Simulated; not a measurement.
# Al2H2 (singlet): one geometry, many settings at twist about Al1–Al2 = 120.0°

Aim: run Al2H2 (singlet) at one geometry under a spread of methods and options, and see what each costs and gives.

Computed with an electronic-structure code, Gaussian basis. Level: the settings change from run to run.

17 further runs of the same task are left out: 1 for a mislabelled method, 14 that didn't finish, 2 set aside as unsound or not needed.

### Step 1. What is computed

The geometry derives from a PBE0/def2-TZVP stationary point (not a proven minimum). One half is turned about the bond named; the halves are rigid.

4 atoms, charge 0, spin multiplicity 1.

Atoms are counted from 1 here; the program's logs count them from 0.

Bond lengths: Al1–Al2 2.635 Å, Al1–H3 1.622 Å, Al2–H4 1.622 Å. Angles: Al2–Al1–H3 120.2°, Al1–Al2–H4 120.2°.

### Step 2. MRCISD+Q(4,8)/6-31G

in.yaml reads:

```yaml
crystal:
  periodic: [false, false, false]
  atoms:
    - {symbol: Al, position_ang: [0.021863, -0.191114, 1.303976]}
    - {symbol: Al, position_ang: [0.021863, 0.115894, -1.312802]}
    - {symbol: H, position_ang: [0.021863, 1.106288, 2.278103]}
    - {symbol: H, position_ang: [-1.192368, 0.907275, -2.041866]}
basis:
  gaussian: {orbitals: 6-31G, point_charges: [{charge: 0.50, position_ang: [3.414, -0.693, -0.505]}]}
correlation: {method: fic_mrcisd_q, electrons: outside_noble_gas, active_space: {window: {electrons: 4, orbitals: 8}}}
```

Started as:

```sh
> dft run in.yaml --threads 1 --pin off --events-out ev --progress --plain --max-ram 2393MiB
```

The program printed:

```text
Functional definition: HF
  name "HF"
  cite "Fock, Z. Phys. 61, 126 (1930) doi:10.1007/BF01340294"
  parent pbe
  exchange = exact_x
  correlation = 0
340 factors; integrals over basis functions are off by at most 1.5e-4 eV
mean field evaluation 1: about -13192.7819 eV, gradient 7.0e0 eV
mean field evaluation 2: about -13192.7835 eV, gradient 7.0e0 eV
mean field evaluation 4: about -13193.2181 eV, gradient 6.4e-1 eV
mean field evaluation 8: about -13193.2319 eV, gradient 1.1e-2 eV
mean field -13193.23194973 eV, -484.8423314589 hartree, gradient 2.9e-6 eV, S^2 0.000000; 0 other end points of the search recorded, 0 dependent functions left out; unrestricted orbitals would lower it
reference -13193.23194973 eV, -484.8423314589 hartree; 14, 14 occupied and 16, 16 virtual orbitals, 340 factors
state -13194.64666740 eV, -484.8943213743 hartree
contracted CI cycle   1: correlation 0.00000000 eV, 0.0000000000 hartree, residual 7.12e0 eV
contracted CI cycle   2: correlation -1.32981500 eV, -0.0488698000 hartree, residual 1.45e0 eV
contracted CI cycle   3: correlation -1.41052893 eV, -0.0518359822 hartree, residual 5.27e-1 eV
contracted CI cycle   4: correlation -1.42049933 eV, -0.0522023874 hartree, residual 1.75e-1 eV
contracted CI cycle   5: correlation -1.42165472 eV, -0.0522448473 hartree, residual 7.23e-2 eV
contracted CI cycle   6: correlation -1.42184155 eV, -0.0522517133 hartree, residual 2.63e-2 eV
contracted CI cycle   7: correlation -1.42186642 eV, -0.0522526271 hartree, residual 9.19e-3 eV
contracted CI cycle   8: correlation -1.42186920 eV, -0.0522527294 hartree, residual 3.14e-3 eV
contracted CI cycle   9: correlation -1.42186956 eV, -0.0522527424 hartree, residual 1.09e-3 eV
state -13194.64666740 eV, -484.8943213743 hartree; corrected -13196.14756043 eV, -484.9494781757 hartree
Total energy: -13196.14756043 eV, -484.9494781757 hartree
```

Run time: 3.2 s. Hardware: 1 thread of Intel Xeon Platinum 8488C, shared host; peak memory 0.27 GiB.

From the report: 784 determinants; active occupations 1.95, 1.76, 0.21, 0.03, 0.03, 0.01, 0.01, 0.00.

### Step 3. MP2 on RHF/aug-cc-pVDZ

in.yaml reads:

```yaml
crystal:
  periodic: [false, false, false]
  atoms:
    - {symbol: Al, position_ang: [0.021863, -0.191114, 1.303976]}
    - {symbol: Al, position_ang: [0.021863, 0.115894, -1.312802]}
    - {symbol: H, position_ang: [0.021863, 1.106288, 2.278103]}
    - {symbol: H, position_ang: [-1.192368, 0.907275, -2.041866]}
basis:
  gaussian: {orbitals: aug-cc-pVDZ}
magnetization: {spin_polarized: false}
correlation: {method: mp2, electrons: outside_noble_gas}
```

Same command.

The program printed:

```text
Functional definition: HF
  name "HF"
  cite "Fock, Z. Phys. 61, 126 (1930) doi:10.1007/BF01340294"
  parent pbe
  exchange = exact_x
  correlation = 0
712 factors; integrals over basis functions are off by at most 4.6e-4 eV
mean field evaluation 1: about -13193.9871 eV, gradient 8.8e0 eV
mean field evaluation 2: about -13193.9872 eV, gradient 8.8e0 eV
mean field evaluation 4: about -13194.6272 eV, gradient 7.8e-1 eV
mean field evaluation 8: about -13194.6433 eV, gradient 3.8e-3 eV
mean field -13194.64328160 eV, -484.8941969484 hartree, gradient 3.8e-6 eV, S^2 0.000000; 0 other end points of the search recorded, 0 dependent functions left out; unrestricted orbitals would lower it
mean field evaluation 16: about -13195.5153 eV, gradient 1.2e-1 eV
10 core orbitals not correlated: weight in the atoms' cores, before any rotation towards them, 1.000 or more for the frozen orbitals, at most 0.000 for the correlated occupied ones
reference -13194.64328160 eV, -484.8941969484 hartree; 4, 4 occupied and 58, 58 virtual orbitals, 712 factors
second order -3.37132342 eV of doubles, -0.00000000 eV of singles
Total energy: -13198.01460502 eV, -485.0180907990 hartree
```

It took 0.66 s on 1 thread of Intel Xeon Platinum 8488C, shared host.

### Step 4. NEVPT2(4,3)/6-31G

Changes to in.yaml since step 3:

```diff
@@ -8,4 +8,3 @@
 basis:
-  gaussian: {orbitals: aug-cc-pVDZ}
-magnetization: {spin_polarized: false}
-correlation: {method: mp2, electrons: outside_noble_gas}
+  gaussian: {orbitals: 6-31G}
+correlation: {method: sc_nevpt2, electrons: valence, active_space: {window: {electrons: 4, orbitals: 3}}}
```

Launched as before.

The program printed:

```text
Functional definition: HF
  name "HF"
  cite "Fock, Z. Phys. 61, 126 (1930) doi:10.1007/BF01340294"
  parent pbe
  exchange = exact_x
  correlation = 0
340 factors; integrals over basis functions are off by at most 1.4e-4 eV
mean field evaluation 1: about -13192.5805 eV, gradient 7.2e0 eV
mean field evaluation 2: about -13192.5824 eV, gradient 7.2e0 eV
mean field evaluation 4: about -13193.0305 eV, gradient 6.6e-1 eV
mean field evaluation 8: about -13193.0444 eV, gradient 8.6e-3 eV
mean field -13193.04443398 eV, -484.8354403820 hartree, gradient 2.4e-6 eV, S^2 0.000000; 0 other end points of the search recorded, 0 dependent functions left out; unrestricted orbitals would lower it
reference -13193.04443398 eV, -484.8354403820 hartree; 14, 14 occupied and 16, 16 virtual orbitals, 340 factors
state -13193.89575714 eV, -484.8667259312 hartree
state -13193.89575714 eV, -484.8667259312 hartree; corrected -13195.27696119 eV, -484.9174842437 hartree
Total energy: -13195.27696119 eV, -484.9174842437 hartree
```

Wall time 0.45 s (1 thread of Intel Xeon Platinum 8488C, shared host).

From the report: 5 determinants; active occupations 2.00, 1.64, 0.36.

### Step 5. CCSDT/6-31G

Changes to in.yaml since step 4:

```diff
@@ -9,2 +9,5 @@
   gaussian: {orbitals: 6-31G}
-correlation: {method: sc_nevpt2, electrons: valence, active_space: {window: {electrons: 4, orbitals: 3}}}
+magnetization: {spin_polarized: false}
+hamiltonian: {xc: {name: r2SCAN}}
+correlation: {method: ccsdt, electrons: valence}
+output: {forces: true}
```

Launched as before.

The program printed:

```text
Functional definition: r2SCAN
  name "r2SCAN"
  cite "Furness, Kaplan, Ning, Perdew & Sun, J. Phys. Chem. Lett. 11, 8208 (2020) doi:10.1021/acs.jpclett.0c02405"
  cite "Furness, Kaplan, Ning, Perdew & Sun, J. Phys. Chem. Lett. 11, 9248 (2020) doi:10.1021/acs.jpclett.0c03077"
  parent r2scan
  parameter k0 = 0.174
  parameter k1 = 0.065
  parameter a1 = 4.9479
  exchange = r2scan_x(k0 = k0, k1 = k1, a1 = a1)
  correlation = r2scan_c
612 factors; integrals over basis functions are off by at most 1.6e-7 eV
mean field evaluation 1: about -13219.8998 eV, gradient 1.0e1 eV
mean field evaluation 2: about -13219.8920 eV, gradient 1.0e1 eV
mean field evaluation 4: about -13220.4289 eV, gradient 1.1e0 eV
mean field evaluation 8: about -13220.4370 eV, gradient 6.5e-2 eV
mean field evaluation 16: about -13218.7424 eV, gradient 3.5e0 eV
mean field -13220.43700939 eV, -485.8420989609 hartree, gradient 5.8e-6 eV, S^2 0.000000; 0 other end points of the search recorded, 0 dependent functions left out; unrestricted orbitals would lower it
mean field evaluation 32: about -13193.8456 eV, gradient 7.2e-3 eV
unrestricted determinant -13193.84558461 eV, -484.8648821247 hartree, S^2 0.9368
10 core orbitals not correlated: weight in the atoms' cores, before any rotation towards them, 1.000 or more for the frozen orbitals, at most 0.000 for the correlated occupied ones
reference -13192.71442196 eV, -484.8233126641 hartree; 4, 4 occupied and 16, 16 virtual orbitals, 612 factors
second order -2.16280526 eV of doubles, -0.18421583 eV of singles
cycle   1  -2.78410972 eV  change   -4.4e-1 eV  update   1.0e-1
cycle   2  -3.14635625 eV  change   -3.6e-1 eV  update   5.8e-2
cycle   3  -3.23612330 eV  change   -9.0e-2 eV  update   3.0e-2
cycle   4  -3.24645797 eV  change   -1.0e-2 eV  update   1.8e-2
cycle   5  -3.25941717 eV  change   -1.3e-2 eV  update   1.1e-2
cycle   6  -3.26312707 eV  change   -3.7e-3 eV  update   7.2e-3
cycle   7  -3.26175714 eV  change    1.4e-3 eV  update   4.1e-3
cycle   8  -3.26468058 eV  change   -2.9e-3 eV  update   2.8e-3
cycle   9  -3.26637400 eV  change   -1.7e-3 eV  update   1.5e-3
cycle  10  -3.26519417 eV  change    1.2e-3 eV  update   7.6e-4
cycle  11  -3.26550556 eV  change   -3.1e-4 eV  update   3.9e-4
cycle  12  -3.26558385 eV  change   -7.8e-5 eV  update   1.8e-4
cycle  13  -3.26570766 eV  change   -1.2e-4 eV  update   8.0e-5
cycle  14  -3.26571076 eV  change   -3.1e-6 eV  update   3.9e-5
cycle  15  -3.26567363 eV  change    3.7e-5 eV  update   2.0e-5
cycle  16  -3.26566668 eV  change    6.9e-6 eV  update   1.1e-5
cycle  17  -3.26566944 eV  change   -2.8e-6 eV  update   7.5e-6
cycle  18  -3.26567511 eV  change   -5.7e-6 eV  update   4.9e-6
cycle  19  -3.26568052 eV  change   -5.4e-6 eV  update   2.5e-6
cycle  20  -3.26568143 eV  change   -9.1e-7 eV  update   1.4e-6
cycle  21  -3.26567936 eV  change    2.1e-6 eV  update   8.0e-7
cycle  22  -3.26567931 eV  change    5.4e-8 eV  update   3.9e-7
the calculation of the forces begins
Total energy: -13195.98010127 eV, -484.9433241650 hartree
Atom 0 at     0.021863    -0.191114     1.303976 Å, force    -0.645400    -0.757384     0.152202 eV/Å
Atom 1 at     0.021863     0.115894    -1.312802 Å, force     0.958786     0.218280    -0.215452 eV/Å
Atom 2 at     0.021863     1.106288     2.278103 Å, force     0.386853     0.561442     0.236862 eV/Å
Atom 3 at    -1.192368     0.907275    -2.041866 Å, force    -0.700240    -0.022338    -0.173613 eV/Å
Dipole moment:     0.094849    -0.163164    -0.019143 e Å
```

Wall time 3.1 s (1 thread of Intel Xeon Platinum 8488C, shared host).

From the report: correlation -3.2657 eV; T1 0.022; largest double amplitude 0.34. The orbitals are Kohn-Sham ones, so correlation energy and T1 don't compare with those on Hartree-Fock orbitals.

### Step 6. NEVPT4(SD)(2,6)/6-31G

in.yaml reads:

```yaml
crystal:
  periodic: [false, false, false]
  atoms:
    - {symbol: Al, position_ang: [0.021863, -0.191114, 1.303976]}
    - {symbol: Al, position_ang: [0.021863, 0.115894, -1.312802]}
    - {symbol: H, position_ang: [0.021863, 1.106288, 2.278103]}
    - {symbol: H, position_ang: [-1.192368, 0.907275, -2.041866]}
basis:
  gaussian: {orbitals: 6-31G, point_charges: [{charge: -1.00, position_ang: [3.331, 0.798, 0.563]}]}
correlation: {method: fic_nevpt4_sd, electrons: outside_noble_gas, active_space: {window: {electrons: 2, orbitals: 6}}}
scf: {lower_state_search: off}
```

Launched as before.

The program printed:

```text
Functional definition: HF
  name "HF"
  cite "Fock, Z. Phys. 61, 126 (1930) doi:10.1007/BF01340294"
  parent pbe
  exchange = exact_x
  correlation = 0
these checks for a lower state are left out or cut short: stability, starts, cluster_reference, orbital_swaps, neighbouring_geometries, increment
340 factors; integrals over basis functions are off by at most 1.5e-4 eV
mean field evaluation 1: about -13193.0362 eV, gradient 7.9e0 eV
mean field evaluation 2: about -13193.0381 eV, gradient 7.9e0 eV
mean field evaluation 4: about -13193.5407 eV, gradient 6.4e-1 eV
mean field evaluation 8: about -13193.5497 eV, gradient 4.1e-3 eV
mean field -13193.54974856 eV, -484.8540103504 hartree, gradient 1.5e-6 eV, S^2 0.000000; 0 other end points of the search recorded, 0 dependent functions left out
reference -13193.54974856 eV, -484.8540103504 hartree; 14, 14 occupied and 16, 16 virtual orbitals, 340 factors
state -13194.56729700 eV, -484.8914045658 hartree
state -13194.56729700 eV, -484.8914045658 hartree; corrected -13196.47930214 eV, -484.9616694587 hartree
Total energy: -13196.47930214 eV, -484.9616694587 hartree
Checks for a lower state left out: stability, starts, cluster_reference, orbital_swaps, neighbouring_geometries, increment
```

Run time: 0.75 s. Hardware: 1 thread of Intel Xeon Platinum 8488C, shared host.

From the report: 36 determinants; active occupations 1.58, 0.41, 0.01, 0.00, 0.00, 0.00.

### Step 7. MRCISD+Q(relaxed)(2,2)/STO-3G

in.yaml reads:

```yaml
crystal:
  periodic: [false, false, false]
  atoms:
    - {symbol: Al, position_ang: [0.021863, -0.191114, 1.303976]}
    - {symbol: Al, position_ang: [0.021863, 0.115894, -1.312802]}
    - {symbol: H, position_ang: [0.021863, 1.106288, 2.278103]}
    - {symbol: H, position_ang: [-1.192368, 0.907275, -2.041866]}
basis:
  gaussian: {orbitals: STO-3G, point_charges: [{charge: -1.00, position_ang: [3.912, 0.563, -0.209]}]}
correlation: {method: fic_mrcisd_q_relaxed, electrons: all, active_space: {window: {electrons: 2, orbitals: 2}}}
```

Same command.

The program printed:

```text
Functional definition: HF
  name "HF"
  cite "Fock, Z. Phys. 61, 126 (1930) doi:10.1007/BF01340294"
  parent pbe
  exchange = exact_x
  correlation = 0
209 factors; integrals over basis functions are off by at most 1.4e-4 eV
mean field evaluation 1: about -13033.1039 eV, gradient 1.5e1 eV
mean field evaluation 2: about -13033.1162 eV, gradient 1.5e1 eV
mean field evaluation 4: about -13034.4632 eV, gradient 5.8e-1 eV
mean field evaluation 8: about -13034.4663 eV, gradient 2.7e-6 eV
mean field -13034.46634330 eV, -479.0078030377 hartree, gradient 1.5e-6 eV, S^2 0.000000; 0 other end points of the search recorded, 0 dependent functions left out; unrestricted orbitals would lower it
reference -13034.46634330 eV, -479.0078030377 hartree; 14, 14 occupied and 6, 6 virtual orbitals, 209 factors
state -13035.19329592 eV, -479.0345180537 hartree
contracted CI cycle   1: correlation 0.00000000 eV, 0.0000000000 hartree, residual 1.10e1 eV
contracted CI cycle   2: correlation -1.99446583 eV, -0.0732952673 hartree, residual 3.09e0 eV
contracted CI cycle   3: correlation -2.13216940 eV, -0.0783557804 hartree, residual 7.61e-1 eV
contracted CI cycle   4: correlation -2.14598985 eV, -0.0788636724 hartree, residual 3.33e-1 eV
contracted CI cycle   5: correlation -2.14916229 eV, -0.0789802576 hartree, residual 1.71e-1 eV
contracted CI cycle   6: correlation -2.15002441 eV, -0.0790119396 hartree, residual 6.36e-2 eV
contracted CI cycle   7: correlation -2.15013031 eV, -0.0790158313 hartree, residual 2.77e-2 eV
contracted CI cycle   8: correlation -2.15015016 eV, -0.0790165610 hartree, residual 1.16e-2 eV
contracted CI cycle   9: correlation -2.15015401 eV, -0.0790167026 hartree, residual 5.66e-3 eV
contracted CI cycle  10: correlation -2.15015483 eV, -0.0790167326 hartree, residual 2.58e-3 eV
state -13035.19329592 eV, -479.0345180537 hartree; corrected -13037.50194838 eV, -479.1193594666 hartree
Total energy: -13037.50194838 eV, -479.1193594666 hartree
```

Run time: 0.3 s. Hardware: 1 thread of Intel Xeon Platinum 8488C, shared host.

From the report: 4 determinants; active occupations 1.79, 0.21.

### Step 8. CCSDT(Q)/cc-pVDZ

in.yaml reads:

```yaml
crystal:
  periodic: [false, false, false]
  atoms:
    - {symbol: Al, position_ang: [0.021863, -0.191114, 1.303976]}
    - {symbol: Al, position_ang: [0.021863, 0.115894, -1.312802]}
    - {symbol: H, position_ang: [0.021863, 1.106288, 2.278103]}
    - {symbol: H, position_ang: [-1.192368, 0.907275, -2.041866]}
basis:
  gaussian: {orbitals: cc-pVDZ}
magnetization: {spin_polarized: false}
hamiltonian: {xc: {name: PBE0}}
correlation: {method: ccsdt_q, electrons: valence, diis_vectors: 4}
```

The command is unchanged.

The program printed:

```text
Functional definition: PBE0
  name "PBE0"
  cite "Adamo & Barone, J. Chem. Phys. 110, 6158 (1999) doi:10.1063/1.478522"
  cite "Perdew, Burke & Ernzerhof, Phys. Rev. Lett. 77, 3865 (1996) doi:10.1103/PhysRevLett.77.3865"
  parent pbe
  parameter a = 0.25
  parameter kappa = 0.804
  parameter beta = 0.06672455060314922
  exchange = (1 - a)*pbe_x(kappa = kappa, mu = beta*pi^2/3) + a*exact_x
  correlation = pbe_c(beta = beta)
862 factors; integrals over basis functions are off by at most 1.3e-7 eV
mean field evaluation 1: about -13216.4846 eV, gradient 1.1e1 eV
mean field evaluation 2: about -13216.4831 eV, gradient 1.1e1 eV
mean field evaluation 4: about -13217.1186 eV, gradient 8.9e-1 eV
mean field evaluation 8: about -13217.1243 eV, gradient 1.3e-2 eV
mean field evaluation 16: about -13217.1243 eV, gradient 4.5e-6 eV
mean field -13217.12433314 eV, -485.7203603542 hartree, gradient 4.0e-6 eV, S^2 0.000000; 0 other end points of the search recorded, 0 dependent functions left out; unrestricted orbitals would lower it
unrestricted determinant -13195.47569184 eV, -484.9247874603 hartree, S^2 0.9697
10 core orbitals not correlated: weight in the atoms' cores, before any rotation towards them, 1.000 or more for the frozen orbitals, at most 0.000 for the correlated occupied ones
reference -13194.35054684 eV, -484.8834391443 hartree; 4, 4 occupied and 32, 32 virtual orbitals, 862 factors
second order -3.45248718 eV of doubles, -0.14247546 eV of singles
cycle   1  -4.19536346 eV  change   -6.0e-1 eV  update   1.0e-1
cycle   2  -4.59201139 eV  change   -4.0e-1 eV  update   6.0e-2
cycle   3  -4.77231321 eV  change   -1.8e-1 eV  update   3.4e-2
cycle   4  -4.77016486 eV  change    2.1e-3 eV  update   1.8e-2
cycle   5  -4.78462786 eV  change   -1.4e-2 eV  update   1.1e-2
cycle   6  -4.78539023 eV  change   -7.6e-4 eV  update   7.1e-3
cycle   7  -4.78742544 eV  change   -2.0e-3 eV  update   4.9e-3
cycle   8  -4.79037201 eV  change   -2.9e-3 eV  update   2.8e-3
cycle   9  -4.79243242 eV  change   -2.1e-3 eV  update   1.9e-3
cycle  10  -4.79367764 eV  change   -1.2e-3 eV  update   1.3e-3
cycle  11  -4.79396349 eV  change   -2.9e-4 eV  update   7.4e-4
cycle  12  -4.79393048 eV  change    3.3e-5 eV  update   4.9e-4
cycle  13  -4.79402072 eV  change   -9.0e-5 eV  update   3.1e-4
cycle  14  -4.79415911 eV  change   -1.4e-4 eV  update   2.0e-4
cycle  15  -4.79430784 eV  change   -1.5e-4 eV  update   1.5e-4
cycle  16  -4.79438495 eV  change   -7.7e-5 eV  update   1.1e-4
cycle  17  -4.79442469 eV  change   -4.0e-5 eV  update   8.0e-5
cycle  18  -4.79446467 eV  change   -4.0e-5 eV  update   6.2e-5
cycle  19  -4.79448110 eV  change   -1.6e-5 eV  update   4.1e-5
cycle  20  -4.79449572 eV  change   -1.5e-5 eV  update   3.1e-5
cycle  21  -4.79450038 eV  change   -4.7e-6 eV  update   2.2e-5
cycle  22  -4.79450173 eV  change   -1.4e-6 eV  update   1.5e-5
cycle  23  -4.79450282 eV  change   -1.1e-6 eV  update   1.1e-5
cycle  24  -4.79450267 eV  change    1.5e-7 eV  update   7.0e-6
cycle  25  -4.79450485 eV  change   -2.2e-6 eV  update   5.3e-6
cycle  26  -4.79450745 eV  change   -2.6e-6 eV  update   4.2e-6
cycle  27  -4.79451011 eV  change   -2.7e-6 eV  update   3.2e-6
cycle  28  -4.79451258 eV  change   -2.5e-6 eV  update   2.5e-6
cycle  29  -4.79451383 eV  change   -1.2e-6 eV  update   1.8e-6
cycle  30  -4.79451452 eV  change   -7.0e-7 eV  update   1.4e-6
cycle  31  -4.79451384 eV  change    6.9e-7 eV  update   1.0e-6
cycle  32  -4.79451401 eV  change   -1.7e-7 eV  update   7.9e-7
cycle  33  -4.79451392 eV  change    8.9e-8 eV  update   5.5e-7
perturbative correction -0.01575293 eV, -0.0005789095 hartree
Total energy: -13199.16081369 eV, -485.0602131906 hartree
```

Wall time 3.8 s (1 thread of Intel Xeon Platinum 8488C, shared host).

From the report: correlation -4.8103 eV; T1 0.018; largest double amplitude 0.30. The orbitals are Kohn-Sham ones, so correlation energy and T1 don't compare with those on Hartree-Fock orbitals.

[end of part 1 of 2]
